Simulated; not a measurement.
# C₄H₈: geometry at several levels

Wanted for C₄H₈: geometry at several levels.

Method: the levels named in each step.

**Experimental background.**

From “Infrared spectra of C2H4 dimer and trimer”, 2018, arxiv:1802.03626, for the gas of C4H8 at 2.5 K: rotational constant 0.499 cm⁻¹.

The runs below are set against these values where they give the same quantity.

## 1. The structure to begin with

Bond lengths: C1–C2 1.316 Å, C3–C4 1.316 Å, C1–H5 1.078 Å, C1–H6 1.078 Å, C2–H7 1.077 Å, C2–H8 1.078 Å, C3–H9 1.078 Å, C3–H10 1.078 Å, C4–H11 1.078 Å, C4–H12 1.078 Å. Angles: C1–C2–H7 121.6°, C1–C2–H8 122.2°, H7–C2–H8 116.2°, C2–C1–H5 122.2°, C2–C1–H6 121.6°, H5–C1–H6 116.2°, C3–C4–H11 121.9°, C3–C4–H12 122.1°, H11–C4–H12 115.9°, C4–C3–H9 122.1°, C4–C3–H10 122.0°, H9–C3–H10 115.9°.

Coordinates:

```xyz
12

C    -1.0852    0.2850    1.6505
C    -0.3565    1.3555    1.4152
C     0.5053   -0.4010   -1.9920
C     0.9363   -1.2392   -1.0729
H    -1.6302    0.1513    2.5708
H    -1.1691   -0.5105    0.9285
H     0.1842    1.4784    0.4914
H    -0.2650    2.1571    2.1298
H     0.9650    0.5610   -2.1503
H    -0.3310   -0.6333   -2.6307
H     0.4763   -2.2016   -0.9184
H     1.7699   -1.0066   -0.4310
```

## 2. A rough first relaxation, PBE-D4/def2-SVP

This run stands in another session on the same molecule. It ended at:

```xyz
12

C    -1.0610    0.2717    1.6559
C    -0.3396    1.3757    1.4137
C     0.4922   -0.3941   -2.0049
C     0.9092   -1.2549   -1.0642
H    -1.6383    0.1472    2.5871
H    -1.1005   -0.5536    0.9258
H     0.2307    1.4904    0.4769
H    -0.2897    2.2088    2.1345
H     0.9346    0.6108   -2.1085
H    -0.3071   -0.6562   -2.7177
H     0.4655   -2.2589   -0.9597
H     1.7043   -0.9905   -0.3478
```

## 3. Relaxation, HF/STO-3G

input.yaml reads:

```yaml
crystal:
  periodic: [false, false, false]
  atoms:
    - { symbol: C, position_ang: [-1.06100473, 0.2717045, 1.65588048] }
    - { symbol: C, position_ang: [-0.3396436, 1.37570787, 1.41367534] }
    - { symbol: C, position_ang: [0.4922263, -0.39414296, -2.00492763] }
    - { symbol: C, position_ang: [0.9092309, -1.25494049, -1.0641969] }
    - { symbol: H, position_ang: [-1.63831775, 0.14724264, 2.58707728] }
    - { symbol: H, position_ang: [-1.10051898, -0.55355333, 0.9257885] }
    - { symbol: H, position_ang: [0.23068919, 1.49040573, 0.47692389] }
    - { symbol: H, position_ang: [-0.28973601, 2.20877649, 2.13445193] }
    - { symbol: H, position_ang: [0.93459529, 0.61075469, -2.1085187] }
    - { symbol: H, position_ang: [-0.30714476, -0.65620461, -2.71766642] }
    - { symbol: H, position_ang: [0.46547121, -2.25891079, -0.95965055] }
    - { symbol: H, position_ang: [1.70426295, -0.99054973, -0.34778721] }
basis:
  gaussian: { orbitals: STO-3G }
hamiltonian:
  xc: hf
relax:
  f_tol: 0.002
  max_steps: 150
```

Started as:

```console
> dft run input.yaml --threads 4 --pin off --max-ram 10240MiB --backend cpu --events-out ev --progress --plain --runs-dir out
```

Standard output:

```text
Warning: RAYON_NUM_THREADS=4 ignored (pool sized by the plan → 4); use --threads N
The last accepted step is kept in <dir> (removed where the run ends without a failure and the disk answers)
Engine: dft, x86_64-unknown-linux-gnu
Functional definition: HF
  exchange = exact_x
  correlation = 0
410 factors; integrals over basis functions are off by at most 1.3e-5 eV
mean field evaluation 1: about -4193.7266 eV, gradient 1.2e1 eV
mean field evaluation 2: about -4193.7763 eV, gradient 1.2e1 eV
mean field evaluation 4: about -4194.3812 eV, gradient 7.4e-2 eV
mean field evaluation 8: about -4194.3810 eV, gradient 5.6e-5 eV
mean field -4194.38101823 eV, -154.1406593664 hartree, gradient 5.6e-5 eV, S^2 0.000000; 0 other end points of the search recorded, 0 dependent functions left out
the calculation of the forces begins
reference -4194.38101823 eV, -154.1406593664 hartree; 16, 16 occupied and 12, 12 virtual orbitals, 410 factors
relax step   1: F+E_penalty+E_count = -4194.38101823 eV  Δ(F+E_penalty+E_count) = +0.000e0 eV  max|allowed force component| = 1.614e0 eV/Å  Δτ_max = 0.0000 Å  (22 SCF iters, accepted)
these checks for a lower state are left out or cut short: starts, cluster_reference, orbital_swaps, neighbouring_geometries, increment
410 factors; integrals over basis functions are off by at most 1.4e-5 eV
mean field -4194.57236378 eV, -154.1476911856 hartree, gradient 1.6e-5 eV, S^2 0.000000; 0 other end points of the search recorded, 0 dependent functions left out
the calculation of the forces begins
reference -4194.57236378 eV, -154.1476911856 hartree; 16, 16 occupied and 12, 12 virtual orbitals, 410 factors
relax step   2: F+E_penalty+E_count = -4194.57236378 eV  Δ(F+E_penalty+E_count) = -1.913e-1 eV  max|allowed force component| = 2.310e-1 eV/Å  Δτ_max = 0.1783 Å  (22 SCF iters, accepted)
these checks for a lower state are left out or cut short: starts, cluster_reference, orbital_swaps, neighbouring_geometries, increment
410 factors; integrals over basis functions are off by at most 1.4e-5 eV
mean field evaluation 16: about -4194.4910 eV, gradient 2.4e0 eV
mean field -4194.56041005 eV, -154.1472518940 hartree, gradient 1.8e-5 eV, S^2 0.000000; 0 other end points of the search recorded, 0 dependent functions left out
the calculation of the forces begins
reference -4194.56041005 eV, -154.1472518940 hartree; 16, 16 occupied and 12, 12 virtual orbitals, 410 factors
relax step   3: F+E_penalty+E_count = -4194.56041005 eV  Δ(F+E_penalty+E_count) = +1.195e-2 eV  max|allowed force component| = 3.895e-1 eV/Å  Δτ_max = 0.0687 Å  (20 SCF iters, rejected (line search))
[... from here on, the SCF cycles and remarks between the steps are left out ...]
relax step   4: F+E_penalty+E_count = -4194.57638468 eV  Δ(F+E_penalty+E_count) = -4.021e-3 eV  max|allowed force component| = 7.677e-2 eV/Å  Δτ_max = 0.0344 Å  (22 SCF iters, accepted)
relax step   5: F+E_penalty+E_count = -4194.57754237 eV  Δ(F+E_penalty+E_count) = -1.158e-3 eV  max|allowed force component| = 2.287e-2 eV/Å  Δτ_max = 0.0422 Å  (22 SCF iters, accepted)
relax step   6: F+E_penalty+E_count = -4194.57827407 eV  Δ(F+E_penalty+E_count) = -7.317e-4 eV  max|allowed force component| = 3.674e-2 eV/Å  Δτ_max = 0.0498 Å  (22 SCF iters, accepted)
relax step   7: F+E_penalty+E_count = -4194.57890205 eV  Δ(F+E_penalty+E_count) = -6.280e-4 eV  max|allowed force component| = 3.845e-2 eV/Å  Δτ_max = 0.0674 Å  (23 SCF iters, accepted)
relax step   8: F+E_penalty+E_count = -4194.57917882 eV  Δ(F+E_penalty+E_count) = -2.768e-4 eV  max|allowed force component| = 1.816e-2 eV/Å  Δτ_max = 0.0585 Å  (22 SCF iters, accepted)
relax step   9: F+E_penalty+E_count = -4194.57928382 eV  Δ(F+E_penalty+E_count) = -1.050e-4 eV  max|allowed force component| = 1.163e-2 eV/Å  Δτ_max = 0.0485 Å  (22 SCF iters, accepted)
relax step  10: F+E_penalty+E_count = -4194.57933142 eV  Δ(F+E_penalty+E_count) = -4.760e-5 eV  max|allowed force component| = 1.511e-2 eV/Å  Δτ_max = 0.0490 Å  (22 SCF iters, accepted)
relax step  11: F+E_penalty+E_count = -4194.57934585 eV  Δ(F+E_penalty+E_count) = -1.443e-5 eV  max|allowed force component| = 1.308e-2 eV/Å  Δτ_max = 0.0131 Å  (21 SCF iters, accepted)
relax step  12: F+E_penalty+E_count = -4194.57935242 eV  Δ(F+E_penalty+E_count) = -6.575e-6 eV  max|allowed force component| = 1.416e-2 eV/Å  Δτ_max = 0.0084 Å  (21 SCF iters, accepted)
relax step  13: F+E_penalty+E_count = -4194.57936451 eV  Δ(F+E_penalty+E_count) = -1.208e-5 eV  max|allowed force component| = 3.124e-3 eV/Å  Δτ_max = 0.0014 Å  (21 SCF iters, accepted)
relax step  14: F+E_penalty+E_count = -4194.57936967 eV  Δ(F+E_penalty+E_count) = -5.160e-6 eV  max|allowed force component| = 1.833e-3 eV/Å  Δτ_max = 0.0037 Å  (22 SCF iters, accepted)
relax step  15: F+E_penalty+E_count = -4194.57939637 eV  Δ(F+E_penalty+E_count) = -2.670e-5 eV  max|allowed force component| = 1.474e-2 eV/Å  Δτ_max = 0.0435 Å  (21 SCF iters, accepted)
relax step  16: F+E_penalty+E_count = -4194.57941732 eV  Δ(F+E_penalty+E_count) = -2.095e-5 eV  max|allowed force component| = 1.136e-2 eV/Å  Δτ_max = 0.0009 Å  (22 SCF iters, accepted)
relax step  17: F+E_penalty+E_count = -4194.57943925 eV  Δ(F+E_penalty+E_count) = -2.192e-5 eV  max|allowed force component| = 9.217e-4 eV/Å  Δτ_max = 0.0055 Å  (21 SCF iters, accepted)
relax step  18: F+E_penalty+E_count = -4194.57948291 eV  Δ(F+E_penalty+E_count) = -4.367e-5 eV  max|allowed force component| = 7.944e-3 eV/Å  Δτ_max = 0.0330 Å  (22 SCF iters, accepted)
relax step  19: F+E_penalty+E_count = -4194.57938976 eV  Δ(F+E_penalty+E_count) = +9.316e-5 eV  max|allowed force component| = 4.785e-2 eV/Å  Δτ_max = 0.0687 Å  (21 SCF iters, rejected (line search))
relax step  20: F+E_penalty+E_count = -4194.57953230 eV  Δ(F+E_penalty+E_count) = -4.938e-5 eV  max|allowed force component| = 1.374e-2 eV/Å  Δτ_max = 0.0331 Å  (21 SCF iters, accepted)
relax step  21: F+E_penalty+E_count = -4194.57954126 eV  Δ(F+E_penalty+E_count) = -8.964e-6 eV  max|allowed force component| = 3.429e-2 eV/Å  Δτ_max = 0.0466 Å  (21 SCF iters, accepted)
relax step  22: F+E_penalty+E_count = -4194.57960102 eV  Δ(F+E_penalty+E_count) = -5.976e-5 eV  max|allowed force component| = 1.917e-2 eV/Å  Δτ_max = 0.0036 Å  (23 SCF iters, accepted)
relax step  23: F+E_penalty+E_count = -4194.57965639 eV  Δ(F+E_penalty+E_count) = -5.537e-5 eV  max|allowed force component| = 9.176e-4 eV/Å  Δτ_max = 0.0072 Å  (23 SCF iters, accepted)
relax step  24: F+E_penalty+E_count = -4194.57972493 eV  Δ(F+E_penalty+E_count) = -6.854e-5 eV  max|allowed force component| = 3.741e-3 eV/Å  Δτ_max = 0.0293 Å  (22 SCF iters, accepted)
relax step  25: F+E_penalty+E_count = -4194.57387694 eV  Δ(F+E_penalty+E_count) = +5.848e-3 eV  max|allowed force component| = 3.028e-1 eV/Å  Δτ_max = 0.1951 Å  (28 SCF iters, rejected (line search))
relax step  26: F+E_penalty+E_count = -4194.57892743 eV  Δ(F+E_penalty+E_count) = +7.975e-4 eV  max|allowed force component| = 4.370e-2 eV/Å  Δτ_max = 0.0111 Å  (22 SCF iters, rejected (line search))
these checks for a lower state are left out or cut short: starts, cluster_reference, orbital_swaps, neighbouring_geometries, increment
410 factors; integrals over basis functions are off by at most 1.4e-5 eV
mean field -4194.57974354 eV, -154.1479623868 hartree, gradient 1.2e-5 eV, S^2 0.000000; 0 other end points of the search recorded, 0 dependent functions left out
the calculation of the forces begins
reference -4194.57974354 eV, -154.1479623868 hartree; 16, 16 occupied and 12, 12 virtual orbitals, 410 factors
relax step  27: F+E_penalty+E_count = -4194.57974354 eV  Δ(F+E_penalty+E_count) = -1.861e-5 eV  max|allowed force component| = 9.055e-4 eV/Å  Δτ_max = 0.0053 Å  (23 SCF iters, accepted)
410 factors; integrals over basis functions are off by at most 1.4e-5 eV
mean field evaluation 192: about -4194.5418 eV, gradient 1.6e-1 eV
mean field -4194.57974354 eV, -154.1479623868 hartree, gradient 1.2e-5 eV, S^2 0.000000; 1 other end points of the search recorded, 0 dependent functions left out
the calculation of the forces begins
reference -4194.57974354 eV, -154.1479623868 hartree; 16, 16 occupied and 12, 12 virtual orbitals, 410 factors
Total energy: -4194.57974354 eV, -154.1479623868 hartree
Atom 0 at    -1.141471     0.464770     1.868883 Å, force    -0.000282    -0.000449     0.000028 eV/Å
Atom 1 at    -0.508595     1.603528     1.777625 Å, force    -0.000022     0.000757     0.000472 eV/Å
Atom 2 at     0.597437    -0.602213    -2.257616 Å, force    -0.000392     0.000012     0.000145 eV/Å
Atom 3 at     1.052362    -1.467308    -1.391325 Å, force    -0.000012    -0.000178     0.000272 eV/Å
Atom 4 at    -1.782419     0.227530     2.707731 Å, force    -0.000120    -0.000666    -0.000382 eV/Å
Atom 5 at    -1.058382    -0.302139     1.110121 Å, force     0.000665     0.000340    -0.000905 eV/Å
Atom 6 at     0.132101     1.840148     0.938511 Å, force     0.000240     0.000379    -0.000211 eV/Å
Atom 7 at    -0.590843     2.371257     2.535579 Å, force     0.000008     0.000471     0.000525 eV/Å
Atom 8 at     1.048273     0.372465    -2.389746 Å, force    -0.000150    -0.000092     0.000240 eV/Å
Atom 9 at    -0.254612    -0.813556    -2.890124 Å, force    -0.000080    -0.000102     0.000060 eV/Å
Atom 10 at     0.601773    -2.442170    -1.259682 Å, force     0.000159    -0.000293    -0.000167 eV/Å
Atom 11 at     1.904486    -1.256022    -0.758907 Å, force    -0.000015    -0.000180    -0.000075 eV/Å
Dipole moment:     0.000636    -0.002544    -0.002918 e Å
```

Wall time 13 s (4 threads of Intel Xeon at 2.50GHz (Skylake/Cascade Lake), shared host); peak memory 0.091 GiB.

Step by step:

| step | E - E(step 1) (eV) | largest force component (eV/Å) |
| --- | --- | --- |
| 1 | 0.0000 | 1.6143 |
| 2 | -0.1913 | 0.2310 |
| 3 | -0.1794 | 0.3895 |
| 4 | -0.1954 | 0.0768 |
| 5 | -0.1965 | 0.0229 |
| 6 | -0.1973 | 0.0367 |
| 7 | -0.1979 | 0.0384 |
| 8 | -0.1982 | 0.0182 |
| 9 | -0.1983 | 0.0116 |
| 10 | -0.1983 | 0.0151 |
| 11 | -0.1983 | 0.0131 |
| 12 | -0.1983 | 0.0142 |
| 13 | -0.1983 | 0.0031 |
| 14 | -0.1984 | 0.0018 |
| 15 | -0.1984 | 0.0147 |
| 16 | -0.1984 | 0.0114 |
| 17 | -0.1984 | 0.0009 |
| 18 | -0.1985 | 0.0079 |
| 19 | -0.1984 | 0.0479 |
| 20 | -0.1985 | 0.0137 |
| 21 | -0.1985 | 0.0343 |
| 22 | -0.1986 | 0.0192 |
| 23 | -0.1986 | 0.0009 |
| 24 | -0.1987 | 0.0037 |
| 25 | -0.1929 | 0.3028 |
| 26 | -0.1979 | 0.0437 |
| 27 | -0.1987 | 0.0009 |

Step 1 is the start. Steps 3, 19, 25, 26 were tried and not accepted.

Before: Bond lengths: C1–C2 1.341 Å, C3–C4 1.342 Å, C1–H5 1.103 Å, C1–H6 1.103 Å, C2–H7 1.103 Å, C2–H8 1.103 Å, C3–H9 1.103 Å, C3–H10 1.103 Å, C4–H11 1.103 Å, C4–H12 1.102 Å. Angles: C1–C2–H7 121.2°, C1–C2–H8 121.9°, H7–C2–H8 117.0°, C2–C1–H5 121.8°, C2–C1–H6 121.1°, H5–C1–H6 117.1°, C3–C4–H11 121.7°, C3–C4–H12 121.7°, H11–C4–H12 116.6°, C4–C3–H9 121.7°, C4–C3–H10 121.7°, H9–C3–H10 116.5°.

After: Bond lengths: C1–C2 1.306 Å, C3–C4 1.306 Å, C1–H5 1.082 Å, C1–H6 1.082 Å, C2–H7 1.082 Å, C2–H8 1.082 Å, C3–H9 1.082 Å, C3–H10 1.082 Å, C4–H11 1.082 Å, C4–H12 1.082 Å. Angles: C1–C2–H7 122.1°, C1–C2–H8 122.2°, H7–C2–H8 115.7°, C2–C1–H5 122.2°, C2–C1–H6 122.1°, H5–C1–H6 115.7°, C3–C4–H11 122.2°, C3–C4–H12 122.2°, H11–C4–H12 115.6°, C4–C3–H9 122.2°, C4–C3–H10 122.2°, H9–C3–H10 115.6°.

(Part 1 of 4 ends here.)
